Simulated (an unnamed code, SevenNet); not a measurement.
# How well does each level of theory give the enthalpy of formation of rock-salt HfN?

Reference value: -1.936 eV/atom (measured, 298 K, no zero-point or thermal correction, sources range from -1.936 to -1.910; as tabulated in Friedrich and Curtarolo (2024), arXiv:2310.18187).

```csv
level (code),value (eV/atom),difference (eV/atom)
SevenNet-l3i5 (SevenNet),-1.791,+0.145
LDA (unnamed code),-2.107,-0.171
PBE (unnamed code),-1.657,+0.279
PBEsol (unnamed code),-1.876,+0.060
PBE-D3(BJ) (unnamed code),-1.810,+0.126
r²SCAN-D4 (unnamed code),-1.952,-0.016
HSE06 (unnamed code),-1.757,+0.179
```

Leaving aside SevenNet-l3i5, which can be fitted to such values or carry a doubt: Nearest, and too close to rank with a margin of 0.030 eV/atom (twice that across the reference) picked here for doubts on the reference and the settings, and for temperature and zero-point motion: r²SCAN-D4 (-0.016 eV/atom), PBEsol (+0.060 eV/atom). Farthest off: PBE (+0.279 eV/atom). Within 0.2 eV/atom: LDA, PBEsol, PBE-D3(BJ), r²SCAN-D4, HSE06. The least costly first-principles kind among them: DFT without exact exchange (LDA, PBEsol, PBE-D3(BJ), r²SCAN-D4).

The reference has no zero-point or thermal correction, while the calculations are for a static lattice, so the differences are not the levels' errors alone.  Density-functional levels without +SOC have no spin–orbit coupling, which shifts binding energies of heavy elements. SevenNet-l3i5: a reference is a gas molecule, outside the model's training data. HSE06: hybrids on metals are sensitive to the k mesh and can open a false gap. A second code gives enthalpies of formation about 0.08 eV per N atom lower than the unnamed code's (half that per atom of HfN), which is more than r²SCAN-D4's difference here and enough to move LDA past 0.2 eV/atom. Each level is taken at its own relaxed cell. The unnamed code's density-functional and Hartree–Fock values are scalar-relativistic unless marked +SOC, with PAW data made under PBE.

Machine-learned potentials (SevenNet-l3i5) are trained on DFT data, which may include these solids.

Differences are worked out from the printed values.

The unnamed code is a program for electronic structure.
